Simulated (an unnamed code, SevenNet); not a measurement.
# How well does each level of theory give the equilibrium lattice constant a of spinel CdIn2S4?

Reference value: 10.838 Å (measured, temperature not stated, no zero-point or thermal correction; as tabulated in Krasnenko and Brik (2014), arXiv:1310.3228).

| level (code) | value (Å) | difference (%) |
|---|---|---|
| SevenNet-0 (SevenNet) | 11.027 | +1.74 |
| LDA (unnamed code) | 10.745 | -0.86 |
| PBE (unnamed code) | 11.016 | +1.64 |
| PBE-D3(BJ) (unnamed code) | 10.890 | +0.48 |
| r²SCAN (unnamed code) | 10.917 | +0.73 |

The reference's temperature isn't stated, so close values are not ranked against it. Off by more than 1.25 % (a bound picked here): SevenNet-0 (+1.74 %), PBE (+1.64 %).

The measured value isn't corrected to a static lattice, so vibrations enter the comparison. A static lattice is as a rule a little smaller than the measured one.  Cutoffs differ between the levels. The unnamed code's density-functional and Hartree–Fock values are scalar-relativistic unless marked +SOC, with PAW data made under PBE.

Machine-learned potentials (SevenNet-0) are trained on DFT data, which may include these solids.

Differences are worked out from the printed values.

The unnamed code is an electronic-structure program.
